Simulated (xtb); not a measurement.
xtb input (GFN2-xTB):

```bash
xtb mol.xyz --gfn 2 --ohess tight --chrg 1 --uhf 0
```
mol.xyz:
```
4

O      0.13185464    -0.02102017     0.13152408
H      0.13492109     0.73382003    -0.52312835
H      0.15413436    -0.72658440    -0.45608394
H     -0.42947068     0.03095854     0.92276462
```

Output:

```
           -------------------------------------------------
          |                Calculation Setup                |
           -------------------------------------------------

           -------------------------------------------------
          |                 G F N 2 - x T B                 |
           -------------------------------------------------

        Reference                      10.1021/acs.jctc.8b01176
      * Hamiltonian:
        H0-scaling (s, p, d)           1.850000    2.230000    2.230000
        zeta-weighting                 0.500000
      * Dispersion:
        s8                             2.700000
        a1                             0.520000
        a2                             5.000000
        s9                             5.000000
      * Repulsion:
        kExp                           1.500000    1.000000
        rExp                           1.000000
      * Coulomb:
        alpha                          2.000000
        third order                    shell-resolved
        anisotropic                    true
        a3                             3.000000
        a5                             4.000000
        cn-shift                       1.200000
        cn-exp                         4.000000
        max-rad                        5.000000

          ...................................................
          :                      SETUP                      :
          :.................................................:
          :  # basis functions                   7          :
          :  # atomic orbitals                   7          :
          :  # shells                            5          :
          :  # electrons                         8          :
          :  max. iterations                   250          :
          :  Hamiltonian                  GFN2-xTB          :
          :  restarted?                      false          :
          :  GBSA solvation                  false          :
          :  PC potential                    false          :
          :  electronic temp.          300.0000000     K    :
          :  accuracy                    1.0000000          :
          :  -> integral cutoff          0.2500000E+02      :
          :  -> integral neglect         0.1000000E-07      :
          :  -> SCF convergence          0.1000000E-05 Eh   :
          :  -> wf. convergence          0.1000000E-03 e    :
          :  Broyden damping             0.4000000          :
          :  net charge                          1          :
          :  unpaired electrons                  0          :
          ...................................................

 iter      E             dE          RMSdq      gap      omega  full diag
   1     -5.1319648 -0.513196E+01  0.404E+00   13.71       0.0  T
   2     -5.1321961 -0.231266E-03  0.235E+00   13.76       1.0  T
   3     -5.1322333 -0.372283E-04  0.105E-01   13.75       1.0  T
   4     -5.1322344 -0.110566E-05  0.384E-02   13.76       1.3  T
   5     -5.1322347 -0.299319E-06  0.859E-03   13.77       5.8  T
   6     -5.1322348 -0.439120E-07  0.173E-03   13.77      28.8  T
[...]
molecular quadrupole (traceless):
                xx          xy          yy          xz          yz          zz
 q only:       -1.630      -0.070       1.055      -1.139      -0.028       0.576
  q+dip:       -2.106      -0.091       1.365      -1.477      -0.037       0.741
   full:       -2.153      -0.093       1.395      -1.510      -0.037       0.758

           -------------------------------------------------
          |                Geometry Summary                 |
           -------------------------------------------------
Molecule has the following symmetry elements: (C3) 3*(sigma)
It seems to be the C3v point group

      molecular mass/u    :       19.0232272
   center of mass at/Å    :        0.1528237       0.0079712       0.0834727
  moments of inertia/u·Å² :        0.1545773E+01   0.1546697E+01   0.2681675E+01
rotational constants/cm⁻¹ :        0.1090563E+02   0.1089911E+02   0.6286233E+01

 * 3 selected distances

     #   Z          #   Z                                           value/Å
     1   8 O        2   1 H                                       0.9836564
     1   8 O        3   1 H                                       0.9836047 (min)
     1   8 O        4   1 H                                       0.9837595 (max)

 * 1 distinct bonds (by element types)

   Z      Z             #   av. dist./Å        max./Å        min./Å
   1 H    8 O           3     0.9836736     0.9837595     0.9836047

           -------------------------------------------------
          |               Frequency Printout                |
           -------------------------------------------------
 projected vibrational frequencies (cm⁻¹)
eigval :       -0.00    -0.00     0.00     0.00     0.00     0.00
eigval :      956.01  1354.40  1355.07  3256.84  3258.07  3317.53
 reduced masses (amu)
   1:  4.90   2:  9.33   3: 11.89   4: 13.38   5:  1.30   6:  3.71   7:  3.23   8:  1.92
   9:  1.92  10:  2.16  11:  2.16  12:  1.17
 IR intensities (km·mol⁻¹)
   1: 67.91   2: 36.24   3: 41.88   4: 56.33   5: 20.34   6:166.87   7:687.77   8:183.70
   9:183.57  10:369.73  11:369.82  12: 38.03
 Raman intensities (Ä⁴*amu⁻¹)
   1:  0.00   2:  0.00   3:  0.00   4:  0.00   5:  0.00   6:  0.00   7:  0.00   8:  0.00
   9:  0.00  10:  0.00  11:  0.00  12:  0.00
 output can be read by thermo (or use thermo option).
 writing <g98.out> molden fake output.
 recommended (thermochemical) frequency scaling factor: 1.0
           -------------------------------------------------
          |             Thermodynamic Functions             |
           -------------------------------------------------

c3v symmetry found (for desy threshold:  0.10E+00) used in thermo

          ...................................................
          :                      SETUP                      :
          :.................................................:
          :  # frequencies                           6      :
          :  # imaginary freq.                       0      :
          :  linear?                             false      :
          :  only rotor calc.                    false      :
          :  symmetry                              c3v      :
          :  rotational number                       3      :
          :  scaling factor                  1.0000000      :
          :  rotor cutoff                   50.0000000 cm⁻¹ :
          :  imag. cutoff                  -20.0000000 cm⁻¹ :
          :.................................................:

    mode    ω/cm⁻¹     T·S(HO)/kcal·mol⁻¹    T·S(FR)/kcal·mol⁻¹   T·S(vib)
   ------------------------------------------------------------------------
   ------------------------------------------------------------------------

   temp. (K)  partition function   enthalpy   heat capacity  entropy
                                   cal/mol     cal/K/mol   cal/K/mol   J/K/mol
 298.15  VIB   1.01                   38.620      0.675      0.155
         ROT   64.5                  888.752      2.981     11.260
         INT   65.3                  927.372      3.656     11.416
         TR   0.803E+26             1481.254      4.968     34.756
         TOT                        2408.6263     8.6239    46.1711   193.1798

       T/K    H(0)-H(T)+PV         H(T)/Eh          T*S/Eh         G(T)/Eh
   ------------------------------------------------------------------------
    298.15    0.383839E-02    0.345889E-01    0.219374E-01    0.126516E-01
   ------------------------------------------------------------------------

         :::::::::::::::::::::::::::::::::::::::::::::::::::::
         ::                  THERMODYNAMIC                  ::
         :::::::::::::::::::::::::::::::::::::::::::::::::::::
Note: The following floating-point exceptions are signalling: IEEE_DENORMAL
normal termination of xtb
         :: total free energy          -5.075540976898 Eh   ::
         ::.................................................::
         :: total energy               -5.088192538338 Eh   ::
         :: zero point energy           0.030750546348 Eh   ::
         :: G(RRHO) w/o ZPVE           -0.018098984908 Eh   ::
         :: G(RRHO) contrib.            0.012651561440 Eh   ::
         :::::::::::::::::::::::::::::::::::::::::::::::::::::

optimized geometry written to: xtbopt.xyz

           -------------------------------------------------
          | TOTAL ENERGY               -5.088192538338 Eh   |
          | TOTAL ENTHALPY             -5.053603601690 Eh   |
          | TOTAL FREE ENERGY          -5.075540976898 Eh   |
          | GRADIENT NORM               0.000169340630 Eh/α |
          | HOMO-LUMO GAP              13.840490616012 eV   |
           -------------------------------------------------

------------------------------------------------------------------------
------------------------------------------------------------------------
 total:
 SCF:
 ANC optimizer:
 analytical hessian:
```
